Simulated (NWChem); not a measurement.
# OCS (carbonyl sulfide) at 4 levels

Aim: a comparison of 4 runs (HF/STO-3G, B3LYP/6-31G*, B3LYP/def2-TZVP, MP2/6-31G*) of OCS (carbonyl sulfide). 

The results are computed with NWChem 7.3.0.

3 further runs of the same task are left out: 3 set aside as unsound or not needed.

**Experimental background.**

Microwave absorption spectroscopy gives ground-state bond lengths of $116 \pm 2$ pm for O–C and $156 \pm 3$ pm for C–S, quoted from earlier work [4]. These margins are unusually wide for microwave work on so small a molecule.

Laser-induced electron diffraction images the molecule within femtoseconds of ionization. For a cold beam of nearly pure ground-state OCS, a fit of scattering theory to the data gives $115 \pm 3$ pm for O–C and $155 \pm 4$ pm for C–S [4]. Both agree with the microwave values within the uncertainties. Freeing the O–S distance in the fit gives 270 pm, which the source takes as a linear molecule without sign of stretching [4].

Infrared spectroscopy of ices gives band positions for OCS in condensed surroundings. The C–O stretch lies at $2049\ \mathrm{cm^{-1}}$ in solid OCS on compact amorphous solid water at 10 K [2], and near $2040\ \mathrm{cm^{-1}}$ for OCS formed in irradiated CO:H$_2$S ice at 6 and 25 K [3]. In irradiated $^{13}$C$^{18}$O:CS$_2$ ice at 7 K, $^{18}$O$^{13}$CS is clearly identified at $1955\ \mathrm{cm^{-1}}$, whereas the $^{18}$OCS feature at $2009\ \mathrm{cm^{-1}}$ overlaps with C$_3$S$_2$ bands [3]. A band at $860\ \mathrm{cm^{-1}}$, seen when OCS and H atoms are codeposited on the water ice at 10 K, is assigned to the C–S stretch [2]. A harmonic calculation on the free molecule should place the C–O stretch higher, because anharmonicity lowers the fundamental by roughly $30\ \mathrm{cm^{-1}}$ and the ice lowers it further.

Infrared measurements in liquid argon give complexation enthalpies, from which energies for the isolated tetrel-bonded complexes are derived with large computed solvation, thermal and zero-point corrections: $-14.1 \pm 0.9$ kJ/mol with trimethylamine and $-13.6 \pm 1.2$ kJ/mol with dimethyl ether [1]. The difference lies within the uncertainties.

The experimental dipole moment, quoted from earlier work, is 0.715 D, described as pointing from O to S [1].

Sources

[1] "A Combined Experimental/Quantum-Chemical Study of Tetrel, Pnictogen, and Chalcogen Bonds of Linear Triatomic Molecules" (2021, doi:10.3390/molecules26226767)
[2] "Successive H-atom addition to solid OCS on compact amorphous solid water" (2021, arXiv:2109.02296)
[3] "Ice origins of OCS and chemistry of CS2-bearing ice mantles" (2024, arXiv:2410.07736)
[4] "Atomic-resolution imaging of carbonyl sulfide by laser-induced electron diffraction" (2019, arXiv:1905.03541)

The runs below aren't set against these values.

### 1 The system as given

The species is OCS (3 atoms), meant as a singlet with charge 0. SMILES: `O=C=S`. The coordinates come from a PBE0-D4/def2-TZVP relaxation.

Bond lengths: O1–C2 1.152 Å, C2–S3 1.558 Å. Angles: O1–C2–S3 180.0°.

### 2 Energy and gradient at HF/STO-3G (run 1)

cos.xyz reads:

```xyz
3

O      0.921990     0.684410     0.582150
C      0.096740     0.071800     0.061080
S     -1.018720    -0.756210    -0.643230
```

run.py reads:

```python
from ase.io import read
from ase.calculators.nwchem import NWChem

molecule = read('cos.xyz')

calc = NWChem(
    label='cos',
    theory='scf',
    memory='2200 mb',
    basis='STO-3G',
    basispar='spherical bse',
    scf={'nopen': '0', 'rhf': None, 'thresh': '1e-08', 'maxiter': '80'},
)
molecule.calc = calc

forces = molecule.get_forces()
print(f"energy = {molecule.get_potential_energy():.6f} eV")
print("forces (eV/A):")
for s, f in zip(molecule.symbols, forces):
    print(f"{s:2s} {f[0]:10.5f} {f[1]:10.5f} {f[2]:10.5f}")
print("dipole (e A):", molecule.get_dipole_moment().round(4))
```

Launch:

```sh
$ export ASE_NWCHEM_COMMAND="nwchem PREFIX.nwi > PREFIX.nwo"
$ python run.py
```

Output:

```text
energy = -13725.492222 eV
forces (eV/A):
O     2.24293    1.66494    1.41622
C    -2.53691   -1.88308   -1.60180
S     0.29398    0.21818    0.18563
dipole (e A): [-0.0098 -0.0073 -0.0062]
```

The calculator wrote cos.nwi:

```
title "cos"

permanent_dir cos

scratch_dir cos

start cos

geometry units angstrom nocenter noautosym noautoz
  O  9.2198999999999998e-01 6.8440999999999996e-01 5.8214999999999995e-01
  C  9.6740000000000007e-02 7.1800000000000003e-02 6.1080000000000002e-02
  S  -1.0187200000000001e+00 -7.5621000000000005e-01 -6.4322999999999997e-01
end

memory 2200 mb

basis spherical bse noprint
   * library STO-3G
end

scf
  nopen 0
  rhf
  thresh 1e-08
  maxiter 80
end

task scf gradient
```

cos.nwo, shortened:

```text
[...]
      One-electron energy =   -858.146162461942
[... 1 line left out ...]
 Nuclear repulsion energy =     79.655001663435
[... 27 lines left out ...]
                       ROHF Final Molecular Orbital Analysis
[... 135 lines left out ...]
     L   x y z        total         open         nuclear
[...]
  wavefunction    =   RHF
                         RHF ENERGY GRADIENTS
    atom               coordinates                        gradient
                 x          y          z           x          y          z
   1 O       1.742308   1.293347   1.100104   -0.043618  -0.032378  -0.027541
   2 C       0.182812   0.135682   0.115424    0.049335   0.036620   0.031150
   3 S      -1.925102  -1.429030  -1.215528   -0.005717  -0.004243  -0.003610
[...]
```

Wall time 1.9 s (1 thread of AMD EPYC 7R43 (Zen 3), shared host); peak memory 0.096 GiB.

### 3 Energy and gradient at B3LYP/6-31G(d) (spherical functions) (run 2)

input.nw reads:

```
START input
TITLE "COS"
memory 2200 mb

GEOMETRY units atomic noautosym nocenter noautoz
  O      1.74230859     1.29334746     1.10010406
  C      0.18281211     0.13568234     0.11542447
  S     -1.92510180    -1.42902979    -1.21552854
END

BASIS spherical bse
  O library 6-31G*
  C library 6-31G*
  S library 6-31G*
END

DFT
  xc b3lyp
  grid xfine
  convergence energy 1e-08
  maxiter 100
  mulliken
END

TASK dft gradient
```

Launch:

```sh
$ nwchem input.nw > input.out
```

Output:

```text
[...]
          Wavefunction type:  closed shell.
          No. of atoms     :     3
          No. of electrons :    30
[...]
          Charge           :     0
          Spin multiplicity:     1
[...]
          AO basis - number of functions:    46
[...]
              XC Information
              --------------
                         B3LYP Method XC Potential
                     Hartree-Fock (Exact) Exchange  0.200
                        Slater Exchange Functional  0.800 local
                    Becke 1988 Exchange Functional  0.720 non-local
              Lee-Yang-Parr Correlation Functional  0.810
                  VWN I RPA Correlation Functional  0.190 local
[...]
 d= 0,ls=0.0,diis     1   -511.4269358514 -5.91D+02  2.58D-02  8.39D-01     0.7
[...]
 d= 0,ls=0.0,diis    11   -511.5300085606 -3.93D-11  1.82D-07  1.25D-10     5.4
         Total DFT energy =     -511.530008560590
      One electron energy =     -861.851261717105
           Coulomb energy =      310.345587630231
    Exchange-Corr. energy =      -39.679330354581
 Nuclear repulsion energy =       79.654995880865
[...]
      Total Density - Mulliken Population Analysis
     ---------------------------------------------
    Atom       Charge   Shell Charges
 -----------   ------   -------------------------------------------------------
    1 O    8     8.25   2.00  0.94  2.86  0.91  1.52  0.03
    2 C    6     5.72   2.00  0.73  1.91  0.41  0.58  0.09
    3 S   16    16.03   2.00  2.00  5.97  1.38  3.00  0.50  1.13  0.06
[...]
  wavefunction    = closed shell
                         DFT ENERGY GRADIENTS
    atom               coordinates                        gradient
                 x          y          z           x          y          z
   1 O       1.742309   1.293347   1.100104   -0.021304  -0.015813  -0.013451
   2 C       0.182812   0.135682   0.115424    0.008730   0.006478   0.005512
   3 S      -1.925102  -1.429030  -1.215529    0.012574   0.009335   0.007939
[...]
```

It took 8.4 s on 1 thread of AMD EPYC 7R43 (Zen 3), shared host; peak memory 0.11 GiB.

### 4 Energy and gradient at B3LYP/def2-TZVP (run 3)

work.xyz reads:

```xyz
3

O      0.921990     0.684410     0.582150
C      0.096740     0.071800     0.061080
S     -1.018720    -0.756210    -0.643230
```

work.nw reads:

```
start work
memory total 2200 mb
charge 0

geometry noautosym nocenter noautoz
   load format xyz work.xyz
end

basis spherical bse
   * library def2-TZVP
end

dft
   xc b3lyp
   mult 1
   grid fine
   convergence energy 1e-08
   iterations 100
   mulliken
end

task dft gradient
```

Launch:

```sh
$ nwchem work.nw > work.out
```

Output:

```text
[...]
          Wavefunction type:  closed shell.
          No. of atoms     :     3
          No. of electrons :    30
[...]
          Charge           :     0
          Spin multiplicity:     1
[...]
          AO basis - number of functions:    99
[...]
              XC Information
              --------------
                         B3LYP Method XC Potential
                     Hartree-Fock (Exact) Exchange  0.200
                        Slater Exchange Functional  0.800 local
                    Becke 1988 Exchange Functional  0.720 non-local
              Lee-Yang-Parr Correlation Functional  0.810
                  VWN I RPA Correlation Functional  0.190 local
[...]
 d= 0,ls=0.0,diis     1   -511.5192472707 -5.91D+02  9.05D-03  1.23D+00     1.7
[...]
 d= 0,ls=0.0,diis    11   -511.6194188087 -2.10D-09  1.59D-07  4.77D-10    13.8
         Total DFT energy =     -511.619418808737
      One electron energy =     -862.092346573448
           Coulomb energy =      310.502950324116
    Exchange-Corr. energy =      -39.685024222841
 Nuclear repulsion energy =       79.655001663435
[...]
      Total Density - Mulliken Population Analysis
     ---------------------------------------------
    Atom       Charge   Shell Charges
 -----------   ------   -------------------------------------------------------
    1 O    8     8.12   0.79  1.18  0.62  0.89  0.32  1.89  1.71  0.68  0.01  0.02  0.00
    2 C    6     5.74   0.86  1.11  0.61  0.44  0.01  1.25  1.04  0.24  0.04  0.13  0.02
    3 S   16    16.14   2.01  0.47  1.48  1.14  0.75  4.19  1.66  0.96  2.25  1.12  0.04  0.06  0.01
[...]
  wavefunction    = closed shell
                         DFT ENERGY GRADIENTS
    atom               coordinates                        gradient
                 x          y          z           x          y          z
   1 O       1.742308   1.293347   1.100104   -0.005120  -0.003799  -0.003233
   2 C       0.182812   0.135682   0.115424    0.001621   0.001201   0.001023
   3 S      -1.925102  -1.429030  -1.215528    0.003499   0.002598   0.002209
[...]
```

Wall time 25 s (1 thread of AMD EPYC 7R43 (Zen 3), shared host); peak memory 0.12 GiB.

### 5 Energy and gradient at MP2/6-31G(d) (spherical functions) (run 4)

cos.nw reads:

```
start cos
title "COS gradient"
memory total 2200 mb

geometry noautosym nocenter noautoz
  O      0.921990     0.684410     0.582150
  C      0.096740     0.071800     0.061080
  S     -1.018720    -0.756210    -0.643230
end

basis spherical bse
  * library 6-31G*
end

scf
  thresh 1e-08
  maxiter 80
end

mp2
  freeze core 7
  tight
end

task mp2 gradient
```

Launch:

```sh
$ nwchem cos.nw > cos.out
```

Output:

```text
[...]
  functions       =    46
[...]
  wavefunction    = RHF
[...]
         Total SCF energy =   -510.257927045089
      One-electron energy =   -861.239094910958
      Two-electron energy =    271.326166202434
 Nuclear repulsion energy =     79.655001663435
        Time for solution =      3.1s
[...]
          Total MP2 energy          -510.676963527457
[...]
                         mp2 ENERGY GRADIENTS
    atom               coordinates                        gradient
                 x          y          z           x          y          z
   1 O       1.742308   1.293347   1.100104   -0.043388  -0.032207  -0.027396
   2 C       0.182812   0.135682   0.115424    0.034804   0.025834   0.021976
   3 S      -1.925102  -1.429030  -1.215528    0.008584   0.006373   0.005420
[...]
```

Run time: 9.6 s. Hardware: 1 thread of AMD EPYC 7R43 (Zen 3), shared host; peak memory 0.11 GiB.

### 6 All runs side by side

```csv
run,level,iteration cap,module,energy (Eh),dipole moment (D),HOMO energy (eV),LUMO energy (eV),wall time
1,HF/STO-3G,80,scf,-504.402540,0.07,-7.54,7.75,1.9 s
2,B3LYP/6-31G* (spherical functions),100,dft,-511.530009,0.40,-8.29,-0.76,8.4 s
3,B3LYP/def2-TZVP,100,dft,-511.619419,0.75,-8.41,-1.06,25 s
4,MP2/6-31G* (spherical functions),80,mp2,-510.676964,0.35,-11.39,3.38,9.6 s
```

### 7 What came out

| quantity | value |
| --- | --- |
| run 4: total energy | -510.67696 Eh |
| run 4: dipole moment (of the density that the program reports) | 0.35 D |
| run 4: HOMO energy (Hartree–Fock orbitals) | -11.39 eV |
| run 4: LUMO energy (Hartree–Fock orbitals) | 3.38 eV |
| run 4: HOMO–LUMO gap (Hartree–Fock orbitals) | 14.78 eV |
| run 4: correlation energy (7 core orbitals frozen) | -419.0 mEh |
| run 4: largest force on an atom | 3.115 eV/Å |

What this shows: The dipole moment (its size) runs from 0.07 D (HF/STO-3G) to 0.75 D (B3LYP/def2-TZVP). The two ends differ in method and basis. Over runs 1, 2, 3 the HOMO–LUMO gap runs from 7.35 eV (B3LYP/def2-TZVP) to 15.29 eV (HF/STO-3G). In run 1 the basis is minimal, so the values are rough. All runs together took 45 s, the longest 25 s.
